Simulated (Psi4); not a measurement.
# C3H6O (acetone): revPBE/cc-pVDZ

Aim: the vertical ionisation energy of C3H6O (acetone) at revPBE/cc-pVDZ, from 2 runs. 

The results are computed with Psi4 1.11.

1 further run of the same task is left out (set aside as unsound or not needed).

**What was measured.**

From NIST CCCBDB, for the gas: dipole moment 2.88 D.

How close the calculation comes is told below.

### 1 The structure to begin with

C3H6O has 10 atoms, charge 0, and is taken as a singlet. SMILES: `CC(C)=O`. Geometry: relaxed at PBE0-D4/def2-TZVP.

Bond lengths: C1–C2 1.506 Å, C2–C3 1.506 Å, C2–O4 1.206 Å, C1–H5 1.093 Å, C1–H6 1.094 Å, C1–H7 1.088 Å, C3–H8 1.094 Å, C3–H9 1.088 Å, C3–H10 1.093 Å. Some angles: C1–C2–C3 116.4°, C1–C2–O4 121.8°, C3–C2–O4 121.8°, C2–C1–H5 110.6°, C2–C1–H6 109.7°, C2–C1–H7 110.1°, C2–C3–H8 109.7°, C2–C3–H9 110.1°, C2–C3–H10 110.6°, H5–C1–H6 106.8°.

### 2 Energy and forces at revPBE/cc-pVDZ

input.dat

```
memory 1600 MB

molecule molecule1 {
  0 1
  C     -1.44280590     1.59436193    -1.14422917
  C      0.94108361     0.08825021    -0.75702429
  C      0.99229519    -1.63688077     1.50630069
  O      2.71175699     0.25473508    -2.18093292
  H     -3.09404858     0.35243392    -1.15518958
  H     -1.69791892     2.91169001     0.42896783
  H     -1.33754815     2.64448274    -2.90942234
  H     -0.44200694    -3.11067817     1.29181678
  H      2.84725035    -2.50502095     1.69281666
  H      0.52175338    -0.59337400     3.22651839
  units au
  symmetry c1
  no_reorient
  no_com
}

set {
  basis                cc-pVDZ
  reference            rks
  puream               true
  e_convergence        1e-09
  d_convergence        1e-08
  scf_type             pk
  dft_radial_points    99
  dft_spherical_points 590
}

E, wfn = gradient("revpbe", return_wfn=True)
oeprop(wfn, "WIBERG_LOWDIN_INDICES", "DIPOLE", "LOWDIN_CHARGES")
```

Launch:

```bash
$ psi4 -i input.dat -o output.dat -n 1
```

output.dat:

```text
[...]
  Running in c1 symmetry.
[...]
  Nuclear repulsion =  119.918713671535613
[...]
  Multiplicity = 1
[...]
  Nalpha       = 16
  Nbeta        = 16
[...]
    Number of basis functions: 86
[...]
   @RKS iter   1:  -192.69210626192290   -1.33033e-01   1.04036e-02 ADIIS/DIIS
[...]
   @RKS iter  11:  -193.10473854383324   -4.80327e-12   3.53385e-09 DIIS
[...]
    Orbital Energies [Eh]
    ---------------------
    Doubly Occupied:
       1A    -18.757414     2A     -9.985216     3A     -9.908297
       4A     -9.908271     5A     -0.952175     6A     -0.698078
       7A     -0.641969     8A     -0.472329     9A     -0.410512
      10A     -0.405875    11A     -0.394857    12A     -0.354701
      13A     -0.340482    14A     -0.330020    15A     -0.305782
      16A     -0.191934
[...]
  @RKS Final Energy:  -193.10473854383324
   => Energetics <=
    Nuclear Repulsion Energy =            119.9187136715356132
    One-Electron Energy =                -498.4086862977230794
    Two-Electron Energy =                 212.4441317917117260
    DFT Exchange-Correlation Energy =     -27.0588977093574989
    Empirical Dispersion Energy =           0.0000000000000000
    VV10 Nonlocal Energy =                  0.0000000000000000
    Total Energy =                       -193.1047385438332356
[...]
  -Total Gradient:
     Atom            X                  Y                   Z
    ------   -----------------  -----------------  -----------------
       1        0.001454083598    -0.000197747999     0.000000656000
       2        0.016609950192     0.001562984677    -0.013370552687
       3        0.000320516925     0.000332435356    -0.001403957691
       4       -0.030082630080    -0.002822670331     0.024192548174
       5        0.009565965926     0.005832210713     0.000025755786
       6        0.002251201526    -0.007289644724    -0.008109993752
       7       -0.000322287721    -0.005870993136     0.009444998213
       8        0.007528455969     0.008201719056     0.000237323556
       9       -0.009939068086     0.004935544820    -0.001203446400
      10        0.002611959977    -0.004684020511    -0.009811824599
[...]
 Multipole Moments:
 ------------------------------------------------------------------------------------
     Multipole            Electronic (a.u.)      Nuclear  (a.u.)        Total (a.u.)
 ------------------------------------------------------------------------------------
 L = 1.  Multiply by 2.5417464519 to convert [e a0] to [Debye]
 Dipole X            :        -22.2160138           21.4349745           -0.7810393
 Dipole Y            :         -2.0850489            2.0118024           -0.0732465
 Dipole Z            :         17.8699353          -17.2416722            0.6282631
 Magnitude           :                                                    1.0050383
[...]
```

It took 30 s on 1 thread of Intel Xeon Platinum 8488C (Sapphire Rapids), shared host; peak memory 1 GiB.

### 3 The doublet cation

job.json

```json
{
  "schema_name": "qcschema_input",
  "schema_version": 1,
  "molecule": {
    "schema_name": "qcschema_molecule",
    "schema_version": 2,
    "symbols": ["C", "C", "C", "O", "H", "H", "H", "H", "H", "H"],
    "geometry": [-1.4428059, 1.59436193, -1.14422917, 0.94108361, 0.08825021, -0.75702429, 0.99229519, -1.63688077, 1.50630069, 2.71175699, 0.25473508, -2.18093292, -3.09404858, 0.35243392, -1.15518958, -1.69791892, 2.91169001, 0.42896783, -1.33754815, 2.64448274, -2.90942234, -0.44200694, -3.11067817, 1.29181678, 2.84725035, -2.50502095, 1.69281666, 0.52175338, -0.593374, 3.22651839],
    "molecular_charge": 1,
    "molecular_multiplicity": 2,
    "fix_symmetry": "c1"
  },
  "driver": "gradient",
  "model": {
    "method": "revpbe",
    "basis": "cc-pVDZ"
  },
  "keywords": {
    "reference": "uks",
    "puream": true,
    "e_convergence": 1e-09,
    "d_convergence": 1e-08,
    "scf_type": "pk",
    "dft_radial_points": 99,
    "dft_spherical_points": 590,
    "maxiter": 100,
    "scf_properties": ["QUADRUPOLE", "MULLIKEN_CHARGES", "LOWDIN_CHARGES"]
  }
}
```

Launch:

```bash
$ psi4 --qcschema job.json -n 1 --memory 1600MB
```

stdout:

```text
[...]
  Running in c1 symmetry.
[...]
  Nuclear repulsion =  119.918713671535627
[...]
  Multiplicity = 2
[...]
  Nalpha       = 16
  Nbeta        = 15
[...]
    Number of basis functions: 86
[...]
   @UKS iter   1:  -192.45955499523583    9.95186e-02   8.94620e-03 DIIS/ADIIS
[...]
   @UKS iter  13:  -192.76681757875110   -2.10321e-12   3.89080e-09 DIIS
[...]
   @S^2 Observed:                7.534762173E-01
[...]
  @UKS Final Energy:  -192.76681757875110
   => Energetics <=
    Nuclear Repulsion Energy =            119.9187136715356274
    One-Electron Energy =                -489.4549285300287238
    Two-Electron Energy =                 203.4591794336655823
    DFT Exchange-Correlation Energy =     -26.6897821539235807
    Empirical Dispersion Energy =           0.0000000000000000
    VV10 Nonlocal Energy =                  0.0000000000000000
    Total Energy =                       -192.7668175787511018
[...]
 Multipole Moments:
 ------------------------------------------------------------------------------------
     Multipole            Electronic (a.u.)      Nuclear  (a.u.)        Total (a.u.)
 ------------------------------------------------------------------------------------
 L = 1.  Multiply by 2.5417464519 to convert [e a0] to [Debye]
 Dipole X            :          3.1716240           -3.9445644           -0.7729404
 Dipole Y            :          0.2977568           -0.3701609           -0.0724041
 Dipole Z            :         -2.5507919            3.1726176            0.6218257
 Magnitude           :                                                    0.9946590
 L = 2.  Multiply by 1.3450342976 to convert [e a0^2] to [Debye ang]
 Quadrupole XX       :       -104.4983921           91.4885718          -13.0098203
 Quadrupole XY       :         32.8217669          -34.4636226           -1.6418557
[...]
  -Total Gradient:
     Atom            X                  Y                   Z
    ------   -----------------  -----------------  -----------------
       1        0.007201772633    -0.012041901518     0.013164049106
       2        0.018789439503     0.001759503781    -0.015127405278
       3       -0.012612202136     0.011514986163    -0.008778333330
       4       -0.015231740282    -0.001425414150     0.012247764757
       5        0.004765163675     0.011783077517    -0.000409606588
       6       -0.004236921862    -0.005684414985    -0.010950443440
       7       -0.000461507532    -0.005887198964     0.009521247584
       8        0.009123415360     0.006128888128     0.007016031476
       9       -0.010044100440     0.004927867490    -0.001082188191
      10        0.002706535208    -0.011075414413    -0.005600982836
[...]
```

Wall time 43 s (1 thread of Intel Xeon Platinum 8488C (Sapphire Rapids), shared host); peak memory 1 GiB.

### 4 What came out

At revPBE/cc-pVDZ:

| quantity | value |
| --- | --- |
| singlet C3H6O: total energy | -193.10474 Eh |
| singlet C3H6O: dipole moment | 2.55 D |
| singlet C3H6O: HOMO energy | -5.22 eV |
| singlet C3H6O: LUMO energy | -1.13 eV |
| singlet C3H6O: HOMO–LUMO gap | 4.09 eV |
| singlet C3H6O: largest force on an atom | 1.990 eV/Å |
| doublet cation: total energy | -192.76682 Eh |
| doublet cation: HOMO energy (highest over α and β) | -14.74 eV |
| doublet cation: LUMO energy (lowest over α and β) | -13.07 eV |
| doublet cation: ⟨S²⟩ | 0.753 |
| doublet cation: largest force on an atom | 1.244 eV/Å |
| vertical ionisation energy (to the doublet cation) | 9.195 eV |

Removing an electron at fixed nuclei costs 9.20 eV (887 kJ/mol). The largest force (singlet C3H6O) is 1.99 eV/Å: the shape isn't a stationary point for this species at this level. The negative HOMO energy of the first species, 5.22 eV, lies 3.97 eV below that difference. At revPBE/cc-pVDZ: The measured dipole moment is 2.88 D (NIST CCCBDB); the computed value is 0.33 D (11 %) too low.
